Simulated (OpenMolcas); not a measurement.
**HF/def2-TZVP run of C2H8Si (dimethylsilane)**

Aim: the vertical singlet–triplet gap of C2H8Si (dimethylsilane) at HF/def2-TZVP, from 2 runs. 

The calculation is run with OpenMolcas 26.06.

2 further runs of the same task are left out: 2 set aside as unsound or not needed.

**The experiment to reproduce.**

NIST CCCBDB quotes, for the gas: dipole moment 0.75 D.

How close the calculation comes is told below.

**1. The molecule**

The species is C2H8Si (11 atoms), meant as a singlet with charge 0. As SMILES, `C[SiH2]C`. Geometry: relaxed at PBE0-D4/def2-TZVP.

Bond lengths: C1–Si2 1.872 Å, Si2–C3 1.872 Å, C1–H4 1.092 Å, C1–H5 1.093 Å, C1–H6 1.093 Å, Si2–H7 1.491 Å, Si2–H8 1.491 Å, C3–H9 1.093 Å, C3–H10 1.092 Å, C3–H11 1.093 Å. Some angles: C1–Si2–C3 111.5°, C1–Si2–H7 109.5°, C1–Si2–H8 109.5°, C3–Si2–H7 109.5°, C3–Si2–H8 109.5°, Si2–C1–H4 111.0°, Si2–C1–H5 110.9°, Si2–C1–H6 110.9°, Si2–C3–H9 110.9°, Si2–C3–H10 111.0°.

**2. A single-point energy at HF/def2-TZVP**

job.inp reads:

```
>>> EXPORT MOLCAS_PRINT=2

&GATEWAY
 BASLIB=$CurrDir
 COORD
 11
 bohr
 C     -1.98459038     1.82774311    -1.24948691
 Si    -0.58430332    -1.23436910    -0.16554001
 C      2.54470520    -0.74133956     1.40916877
 H     -3.80930992     1.52482001    -2.16581511
 H     -0.74020572     2.76769288    -2.60366465
 H     -2.27693101     3.10841050     0.34411913
 H     -0.26437268    -2.95590960    -2.37368499
 H     -2.35289800    -2.49311568     1.63140056
 H      3.88943431     0.14210740     0.11413946
 H      3.34972853    -2.53601246     2.03599093
 H      2.35233108     0.48225811     3.06192324
 BASIS=def2-TZVP
 GROUP=NoSym

&SEWARD

&SCF
 PRORBITALS=0
```

The basis set def2-TZVP is read from a file made from the Basis Set Exchange's data (not shown).

Command:

```bash
$ export MOLCAS_MEM=1860
$ pymolcas job.inp > job.log
```

Log (excerpt; [...] marks lines left out):

```text
--- Start Module: gateway ---
[...]
--- Stop Module: gateway /rc=_RC_ALL_IS_WELL_ ---
--- Start Module: seward ---
[...]
      Basis functions          147
--- Stop Module: seward /rc=_RC_ALL_IS_WELL_ ---
[...]
--- Start Module: scf ---
[...]
       Convergence after  10 Iterations
[...]
::    Total SCF energy                               -369.3818675995
[...]
      Total spin, S                                     0.0000000000
[...]
      Total electronic charge=   34.000000
      Total            charge=   -0.000000
[...]
      Dipole Moment (debye):
      Origin of the operator (angstrom)=   -0.0835   -0.1891   -0.0235
                   X=  3.2060E-01               Y=  6.6060E-01               Z=  9.0963E-02           Total=  7.3990E-01
      Quadrupole Moment (debye*angstrom):
[...]
--- Stop Module: scf /rc=_RC_ALL_IS_WELL_ ---
[...]
```

Wall time 28 s (1 thread of Arm Neoverse V1, shared host); peak memory 0.91 GiB.

**3. The triplet at the same level**

job.input reads:

```
* C2H8Si Hartree-Fock

&gateway
  baslib=$CurrDir
  coord
  11
  bohr
  C     -1.98459038     1.82774311    -1.24948691
  Si    -0.58430332    -1.23436910    -0.16554001
  C      2.54470520    -0.74133956     1.40916877
  H     -3.80930992     1.52482001    -2.16581511
  H     -0.74020572     2.76769288    -2.60366465
  H     -2.27693101     3.10841050     0.34411913
  H     -0.26437268    -2.95590960    -2.37368499
  H     -2.35289800    -2.49311568     1.63140056
  H      3.88943431     0.14210740     0.11413946
  H      3.34972853    -2.53601246     2.03599093
  H      2.35233108     0.48225811     3.06192324
  basis=def2-TZVP
  group=NoSym

&seward

&scf
  uhf
  spin=3
  prorbitals=0
```

The basis set def2-TZVP is read from a file made from the Basis Set Exchange's data (not shown).

Command:

```bash
$ export MOLCAS_MEM=1860
$ pymolcas job.input > job.log
```

Log (excerpt; [...] marks lines left out):

```text
--- Start Module: gateway ---
[...]
--- Stop Module: gateway /rc=_RC_ALL_IS_WELL_ ---
--- Start Module: seward ---
[...]
      Basis functions          147
--- Stop Module: seward /rc=_RC_ALL_IS_WELL_ ---
[...]
--- Start Module: scf ---
[...]
       Convergence after  37 Iterations
[...]
::    Total SCF energy                               -369.0708966531
[...]
      Total spin, S                                     1.0033708419
[...]
      Total electronic charge=   34.000000
      Total            charge=   -0.000000
[...]
      Dipole Moment (debye):
      Origin of the operator (angstrom)=   -0.0835   -0.1891   -0.0235
                   X=  4.2768E-02               Y=  1.5083E+00               Z= -1.5194E-01           Total=  1.5165E+00
      Quadrupole Moment (debye*angstrom):
[...]
--- Stop Module: scf /rc=_RC_ALL_IS_WELL_ ---
[...]
```

Wall time 79 s (1 thread of Arm Neoverse V1, shared host); peak memory 0.92 GiB.

**4. Summary of results**

At HF/def2-TZVP:

| quantity | value |
| --- | --- |
| singlet: total energy | -369.38187 Eh |
| singlet: dipole moment | 0.74 D |
| singlet: HOMO energy | -12.00 eV |
| singlet: LUMO energy | 3.57 eV |
| singlet: HOMO–LUMO gap | 15.57 eV |
| triplet: total energy | -369.07090 Eh |
| triplet: dipole moment | 1.52 D |
| triplet: HOMO energy (highest over α and β) | -2.12 eV |
| triplet: ⟨S²⟩ | 2.010 |
| vertical energy of the triplet above the singlet | 8.462 eV |

At this shape the triplet lies 8.46 eV (816 kJ/mol) above the singlet. At HF/def2-TZVP: Experiment gives 0.75 D for the dipole moment (NIST CCCBDB), so the computed value is 0.01 D (1.3 %) too low.
